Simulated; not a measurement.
Problem. La₂O₃ (La2O3 or Ni2Al3 type, space group No. 164) is relaxed with the unnamed program at the LDA level (PAW). What lattice parameters of the conventional cell result?

Solution. a = 3.883 Å, c = 5.951 Å.

Problem. Give the free coordinates with the occupied sites.

Solution. In one choice of origin and axes:

| atom | site | symmetry | x | y | z |
|---|---|---|---|---|---|
| La | 2d | 3m. | 0.3333 | 0.6667 | 0.2440 |
| O | 2d | 3m. | 0.6667 | 0.3333 | 0.3534 |
| O | 1a | -3m. | 0.0000 | 0.0000 | 0.0000 |

Problem. Is it a metal or does it have a gap at this level?

Solution. A gap of 3.73 eV, indirect.

Measured, for comparison: gap (eV) 5.50 [optical gap; temperature not stated; phase assumed; as given in arXiv:1208.0503] against 3.73 (no spin–orbit coupling); a (Å) 3.934 [room temperature; 300 K; as given in Juan A. Santana, Jaron T. Krogel, Paul R. C. Kent et al., The Journal of Chemical Physics (2016), arXiv:1608.06321] against 3.883; c (Å) 6.130 [temperature not stated; as given in arXiv:1107.4261] against 5.951. The calculation is for a static lattice.

Space group P-3m1 (La2O3 or Ni2Al3 type). The LDA relaxation kept the symmetry of its start. Scalar-relativistic: spin–orbit coupling is off unless named, which matters more the heavier the elements.

Potentials: the earlier of the program's two PAW sets. The files were generated under PBE; for other functionals the program regenerates the frozen cores, and for LDA and PBEsol the local potential too.
